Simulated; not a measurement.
# C₄H₄: single points with varied inputs

How do the results and run time of C₄H₄ respond when the settings are drawn wide?

The runs use an electronic-structure code, Gaussian basis; the settings change from run to run.

## 1. The geometry

The geometry comes from an earlier relaxation with PBE0-D4 in a triple-zeta def2 set; it is a stationary point, not always the lowest conformer.

SMILES `C=C1C=C1`, 8 atoms, charge 0, spin multiplicity 1.

Atoms are counted from 1 here; the program's logs count them from 0.

Bond lengths: C1–C2 1.324 Å, C1–H5 1.082 Å, C1–H6 1.082 Å, C2–C3 1.432 Å, C2–C4 1.432 Å, C3–C4 1.313 Å, C3–H7 1.078 Å, C4–H8 1.078 Å. Angles: C2–C1–H5 120.8°, C2–C1–H6 120.8°, H5–C1–H6 118.3°, C1–C2–C3 152.7°, C1–C2–C4 152.7°, C3–C2–C4 54.6°, C2–C3–C4 62.7°, C2–C3–H7 149.4°, C4–C3–H7 147.9°, C2–C4–C3 62.7°, C2–C4–H8 149.4°, C3–C4–H8 147.9°.

## 2. PBE-QIDH/aug-cc-pVDZ

Options: multiplicity 3, relativity set to scalar.

File in.yaml:

```yaml
crystal:
  periodic: [false, false, false]
  atoms:
    - {symbol: C, position_ang: [-0.815148, 1.195354, -0.173405]}
    - {symbol: C, position_ang: [-0.069726, 0.111025, -0.023319]}
    - {symbol: C, position_ang: [1.187892, -0.559248, 0.118989]}
    - {symbol: C, position_ang: [0.105463, -1.302860, 0.122853]}
    - {symbol: H, position_ang: [-1.893130, 1.123281, -0.233539]}
    - {symbol: H, position_ang: [-0.361380, 2.175483, -0.238943]}
    - {symbol: H, position_ang: [2.263084, -0.511127, 0.181217]}
    - {symbol: H, position_ang: [-0.324857, -2.289007, 0.190444]}
basis:
  gaussian: {orbitals: aug-cc-pVDZ}
magnetization: {spin_polarized: true, initial_magnetization: 2}
hamiltonian: {xc: {name: PBE-QIDH}, pseudopotentials: {relativity: scalar}}
```

On the command line:

```bash
$ dft run in.yaml --threads 2 --pin off --events-out ev --progress --plain --max-ram 4352MiB
```

Log:

```text
Functional definition: PBE-QIDH
  name "PBE-QIDH"
  cite "Brémond, Sancho-García, Pérez-Jiménez & Adamo, J. Chem. Phys. 141, 031101 (2014) doi:10.1063/1.4890314"
  cite "Perdew, Burke & Ernzerhof, Phys. Rev. Lett. 77, 3865 (1996) doi:10.1103/PhysRevLett.77.3865"
  parameter a = 3^(-1/3)
  parameter c = 1/3
  exchange = (1 - a)*pbe_x + a*exact_x
  correlation = (1 - c)*pbe_c + c*(mp2_os + mp2_ss)
1292 factors; integrals over basis functions are off by at most 6.4e-4 eV
mean field evaluation 1: about -4191.8159 eV, gradient 2.8e1 eV
mean field evaluation 2: about -4191.8174 eV, gradient 2.8e1 eV
mean field evaluation 4: about -4196.1462 eV, gradient 3.8e0 eV
mean field evaluation 8: about -4196.2978 eV, gradient 5.0e-1 eV
mean field evaluation 16: about -4196.3045 eV, gradient 5.3e-4 eV
mean field -4196.30454456 eV, -154.2113476551 hartree, gradient 4.2e-6 eV, S^2 2.095275; 0 other end points of the search recorded, 0 dependent functions left out
4 core orbitals not correlated: weight in the atoms' cores, before any rotation towards them, 1.000 or more for the frozen orbitals, at most 0.000 for the correlated occupied ones
reference -4196.30457023 eV, -154.2113485986 hartree; 11, 9 occupied and 113, 115 virtual orbitals, 1292 factors
second order -15.01400126 eV of doubles, -0.00000000 eV of singles
Total energy: -4201.30923732 eV, -154.3952667218 hartree
Relativity: scalar
```

Run time: 4.4 s. Hardware: 2 threads of Arm Neoverse V1, shared host.

⟨S²⟩ 2.095.

## 3. B2PLYP/def2-mTZVPP

Changes to in.yaml since step 2:

```diff
@@ -12,4 +12,4 @@
 basis:
-  gaussian: {orbitals: aug-cc-pVDZ}
-magnetization: {spin_polarized: true, initial_magnetization: 2}
-hamiltonian: {xc: {name: PBE-QIDH}, pseudopotentials: {relativity: scalar}}
+  gaussian: {orbitals: def2-mTZVPP}
+hamiltonian: {xc: {name: B2PLYP}}
+output: {forces: true}
```

Same command.

Log:

```text
Functional definition: B2PLYP
  name "B2PLYP"
  cite "Grimme, J. Chem. Phys. 124, 034108 (2006) doi:10.1063/1.2148954"
  cite "Becke, Phys. Rev. A 38, 3098 (1988) doi:10.1103/PhysRevA.38.3098"
  cite "Lee, Yang & Parr, Phys. Rev. B 37, 785 (1988) doi:10.1103/PhysRevB.37.785"
  parameter a = 0.53
  parameter c = 0.27
  exchange = (1 - a)*b88_x + a*exact_x
  correlation = (1 - c)*lyp_c + c*(mp2_os + mp2_ss)
896 factors; integrals over basis functions are off by at most 1.2e-3 eV
mean field evaluation 1: about -4196.8863 eV, gradient 4.3e1 eV
mean field evaluation 2: about -4196.8994 eV, gradient 4.3e1 eV
mean field evaluation 4: about -4201.4496 eV, gradient 4.0e0 eV
mean field evaluation 8: about -4201.4827 eV, gradient 1.9e-1 eV
mean field evaluation 16: about -4201.4827 eV, gradient 7.8e-6 eV
mean field -4201.48274651 eV, -154.4016430669 hartree, gradient 2.2e-6 eV, S^2 0.000000; 0 other end points of the search recorded, 0 dependent functions left out
4 core orbitals not correlated: weight in the atoms' cores, before any rotation towards them, 1.000 or more for the frozen orbitals, at most 0.000 for the correlated occupied ones
reference -4201.48288335 eV, -154.4016480956 hartree; 10, 10 occupied and 82, 82 virtual orbitals, 896 factors
second order -18.10710653 eV of doubles, -0.00000000 eV of singles
the calculation of the forces begins
Total energy: -4206.37180211 eV, -154.5813125463 hartree
Atom 0 at    -0.815148     1.195354    -0.173405 Å, force    -0.155316     0.226026    -0.031255 eV/Å
Atom 1 at    -0.069726     0.111025    -0.023319 Å, force    -0.079036     0.114857    -0.015888 eV/Å
Atom 2 at     1.187892    -0.559248     0.118989 Å, force     0.479944     0.047834     0.025305 eV/Å
Atom 3 at     0.105463    -1.302860     0.122853 Å, force    -0.216749    -0.430757     0.027652 eV/Å
Atom 4 at    -1.893130     1.123281    -0.233539 Å, force     0.089337     0.014902     0.004164 eV/Å
Atom 5 at    -0.361380     2.175483    -0.238943 Å, force    -0.046020    -0.077916     0.004534 eV/Å
Atom 6 at     2.263084    -0.511127     0.181217 Å, force    -0.118858    -0.004369    -0.006960 eV/Å
Atom 7 at    -0.324857    -2.289007     0.190444 Å, force     0.046697     0.109423    -0.007553 eV/Å
Dipole moment:     0.246397    -0.358407     0.049608 e Å
```

It took 3.7 s on 2 threads of Arm Neoverse V1, shared host.

Largest force 0.483 eV/Å, dipole 2.10 D.

## 4. RPBE/def2-mTZVPP

This run has a point charge of -1.00 e beside it, D3(BJ) dispersion, high accuracy.

Changes to in.yaml since step 3:

```diff
@@ -12,4 +12,5 @@
 basis:
-  gaussian: {orbitals: def2-mTZVPP}
-hamiltonian: {xc: {name: B2PLYP}}
+  gaussian: {orbitals: def2-mTZVPP, point_charges: [{charge: -1.00, position_ang: [6.239, 0.829, 0.559]}]}
+hamiltonian: {xc: {name: RPBE}, dispersion: d3bj}
+accuracy: high
 output: {forces: true}
```

Launched as before.

Log:

```text
Functional definition: RPBE
  name "RPBE"
  cite "Hammer, Hansen & Nørskov, Phys. Rev. B 59, 7413 (1999) doi:10.1103/PhysRevB.59.7413"
  cite "Perdew, Burke & Ernzerhof, Phys. Rev. Lett. 77, 3865 (1996) doi:10.1103/PhysRevLett.77.3865"
  parameter kappa = 0.804
  parameter beta = 0.06672455060314922
  exchange = rpbe_x(kappa = kappa, mu = beta*pi^2/3)
  correlation = pbe_c(beta = beta)
2052 factors; integrals over basis functions are off by at most 3.9e-9 eV
mean field evaluation 1: about -4201.0763 eV, gradient 6.5e1 eV
mean field evaluation 2: about -4187.4118 eV, gradient 9.4e1 eV
mean field evaluation 4: about -4211.4648 eV, gradient 1.0e1 eV
mean field evaluation 8: about -4211.6908 eV, gradient 3.4e-1 eV
mean field evaluation 16: about -4211.6910 eV, gradient 1.2e-6 eV
mean field -4211.69104691 eV, -154.7767911873 hartree, gradient 4.0e-8 eV, S^2 0.000000; 0 other end points of the search recorded, 0 dependent functions left out
the calculation of the forces begins
reference -4211.69105008 eV, -154.7767913036 hartree; 14, 14 occupied and 82, 82 virtual orbitals, 2052 factors
Total energy: -4212.43497000 eV, -154.8041298565 hartree
Atom 0 at    -0.815148     1.195354    -0.173405 Å, force    -0.297607     0.447925    -0.066028 eV/Å
Atom 1 at    -0.069726     0.111025    -0.023319 Å, force     0.009334    -0.060783     0.005874 eV/Å
Atom 2 at     1.187892    -0.559248     0.118989 Å, force     0.913946     0.257393     0.028998 eV/Å
Atom 3 at     0.105463    -1.302860     0.122853 Å, force    -0.633321    -0.706331     0.026812 eV/Å
Atom 4 at    -1.893130     1.123281    -0.233539 Å, force    -0.305382    -0.008654    -0.017165 eV/Å
Atom 5 at    -0.361380     2.175483    -0.238943 Å, force     0.120470     0.251090    -0.014220 eV/Å
Atom 6 at     2.263084    -0.511127     0.181217 Å, force     0.355692     0.102413     0.024002 eV/Å
Atom 7 at    -0.324857    -2.289007     0.190444 Å, force    -0.082696    -0.237259     0.019377 eV/Å
Dipole moment:     0.424685    -0.356625     0.064514 e Å
```

Wall time 3.9 s (2 threads of Arm Neoverse V1, shared host).

Largest force 0.950 eV/Å, dipole 2.68 D.

## 5. HSE06/def2-TZVP

This run has atoms shaken by 0.15 Å, D4 dispersion, the search for lower states set to full.

File in.yaml:

```yaml
crystal:
  periodic: [false, false, false]
  atoms:
    - {symbol: C, position_ang: [-0.848248, 1.572938, -0.056859]}
    - {symbol: C, position_ang: [-0.068636, 0.368323, 0.162510]}
    - {symbol: C, position_ang: [1.664787, -0.608307, 0.050974]}
    - {symbol: C, position_ang: [0.012386, -1.146491, -0.037837]}
    - {symbol: H, position_ang: [-2.016387, 0.886242, -0.285432]}
    - {symbol: H, position_ang: [-0.397371, 2.441668, -0.172109]}
    - {symbol: H, position_ang: [2.387401, -0.685191, 0.214481]}
    - {symbol: H, position_ang: [-0.253551, -2.228619, 0.082509]}
basis:
  gaussian: {orbitals: def2-TZVP}
hamiltonian: {xc: {name: HSE06}, dispersion: d4}
scf: {lower_state_search: full}
```

Launched as before.

Log:

```text
Functional definition: HSE06
  name "HSE06"
  cite "Heyd, Scuseria & Ernzerhof, J. Chem. Phys. 118, 8207 (2003) doi:10.1063/1.1564060"
  cite "Krukau, Vydrov, Izmaylov & Scuseria, J. Chem. Phys. 125, 224106 (2006) doi:10.1063/1.2404663"
  cite "Heyd & Scuseria, J. Chem. Phys. 120, 7274 (2004) doi:10.1063/1.1668634"
  cite "Ernzerhof & Perdew, J. Chem. Phys. 109, 3313 (1998) doi:10.1063/1.476928"
  cite "Perdew, Burke & Ernzerhof, Phys. Rev. Lett. 77, 3865 (1996) doi:10.1103/PhysRevLett.77.3865"
  parent pbe
  parameter a = 0.25
  parameter omega = 0.11/bohr
  # The whole range is PBE's own exchange, as in plane waves. The composition of these papers is wPBEh.
  exchange = pbe_x - a*pbe_x_sr(omega) + a*exact_x_sr(omega)
  correlation = pbe_c
896 factors; their error is unknown
74 factors; integrals over basis functions are off by at most 5.9e-7 eV
mean field evaluation 1: about -4187.1344 eV, gradient 5.4e1 eV
mean field evaluation 2: about -4165.7923 eV, gradient 9.1e1 eV
mean field evaluation 4: about -4193.9900 eV, gradient 1.4e1 eV
mean field evaluation 8: about -4194.5429 eV, gradient 2.4e-1 eV
mean field evaluation 16: about -4194.5383 eV, gradient 6.7e-4 eV
mean field -4194.53833213 eV, -154.1464405456 hartree, gradient 6.4e-5 eV, S^2 0.000000; 0 other end points of the search recorded, 0 dependent functions left out
reference -4194.53836949 eV, -154.1464419186 hartree; 14, 14 occupied and 134, 134 virtual orbitals, 896 factors
Total energy: -4194.63211396 eV, -154.1498869643 hartree
```

It took 2 s on 2 threads of Arm Neoverse V1, shared host.

## 6. wB97X-V/6-31G

File in.yaml:

```yaml
crystal:
  periodic: [false, false, false]
  atoms:
    - {symbol: C, position_ang: [-0.815148, 1.195354, -0.173405]}
    - {symbol: C, position_ang: [-0.069726, 0.111025, -0.023319]}
    - {symbol: C, position_ang: [1.187892, -0.559248, 0.118989]}
    - {symbol: C, position_ang: [0.105463, -1.302860, 0.122853]}
    - {symbol: H, position_ang: [-1.893130, 1.123281, -0.233539]}
    - {symbol: H, position_ang: [-0.361380, 2.175483, -0.238943]}
    - {symbol: H, position_ang: [2.263084, -0.511127, 0.181217]}
    - {symbol: H, position_ang: [-0.324857, -2.289007, 0.190444]}
basis:
  gaussian: {orbitals: 6-31G}
hamiltonian: {xc: {name: wB97X-V}}
```

Same command.

Log:

```text
Functional definition: wB97X-V
  name "wB97X-V"
  cite "Mardirossian & Head-Gordon, Phys. Chem. Chem. Phys. 16, 9904 (2014) doi:10.1039/C3CP54374A"
  cite "Becke, J. Chem. Phys. 107, 8554 (1997) doi:10.1063/1.475007"
  cite "Vydrov & Van Voorhis, J. Chem. Phys. 133, 244103 (2010) doi:10.1063/1.3521275"
  parameter omega = 0.3/bohr
  parameter cx = 0.167
  parameter cx1 = 0.603
  parameter cx2 = 1.194
  parameter css0 = 0.556
  parameter css1 = -0.257
  parameter cos0 = 1.219
  parameter cos1 = -1.850
  parameter b = 6.0
  parameter c = 0.01
  exchange = spin_sum(e_x_unif_sr(omega)*poly(b97_u_x, 1 - cx, cx1, cx2)) + cx*exact_x_sr(omega) + exact_x_lr(omega)
  correlation = spin_sum(e_c_pw_same_spin*poly(b97_u_same, css0, css1))
      + integral(e_c_pw_opposite_spin*poly(b97_u_opposite, cos0, cos1)) + vv10(b, c)
636 factors; integrals over basis functions are off by at most 2.6e-4 eV
206 factors; integrals over basis functions are off by at most 3.2e-6 eV
mean field evaluation 1: about -4205.0036 eV, gradient 2.6e1 eV
mean field evaluation 2: about -4206.2550 eV, gradient 1.7e1 eV
mean field evaluation 4: about -4206.9360 eV, gradient 1.1e0 eV
mean field evaluation 8: about -4206.9328 eV, gradient 1.6e-2 eV
mean field -4206.93279921 eV, -154.6019288095 hartree, gradient 1.4e-5 eV, S^2 0.000000; 0 other end points of the search recorded, 0 dependent functions left out
reference -4206.93279812 eV, -154.6019287695 hartree; 14, 14 occupied and 30, 30 virtual orbitals, 636 factors
Total energy: -4206.93279812 eV, -154.6019287695 hartree
```

Wall time 2.3 s (2 threads of Arm Neoverse V1, shared host).

(Part 1 of 2 ends here.)
